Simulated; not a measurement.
## Chalcopyrite CdSiAs₂ (cell taken from a computed entry)

The numbers are results of r²SCAN (plane waves, PAW), not measurements.

Run with plane-wave cutoff 560 eV, 8×8×8 k mesh, Fermi–Dirac smearing 0.01 eV, scalar-relativistic PAW data made under PBE.

Cell (relaxed with PBEsol):

CdAs$_{2}$Si is taken in the tetragonal space group I-42d (No. 122), the chalcopyrite structure, Pearson symbol tI16. Cell: a = b = 5.8764 Å, c = 10.9592 Å, α = β = γ = 90.00°. Cd on 4a has 4 As at 2.624 Å (tetrahedral). Si on 4b is coordinated by 4 As at 2.366 Å (tetrahedral). As on 8d is coordinated by 2 Si at 2.366 Å and 2 Cd at 2.624 Å (tetrahedral). (Neighbours: up to the widest gap in distance over summed covalent radii, below 1.35, at either atom; cation-cation and far metal-metal contacts left out.)
(The calculation used a cell of 8 atoms; values per cell refer to that cell.)

```
Item        Value
--------  -------
band gap  1.15 eV
```

Measured, for comparison: band gap 1.55 eV (temperature not stated, not corrected to a static lattice, direct, our sources range from 1.55 to 1.60; as tabulated in Rashkeev et al. (1999), arXiv:cond-mat/9809378).

Note: cell and atoms aren't relaxed at this level (largest force component 0.18 eV/Å, pressure 0.8 GPa).

Spin–orbit coupling is not included.

The computed numbers hold no vibrational or temperature effects.
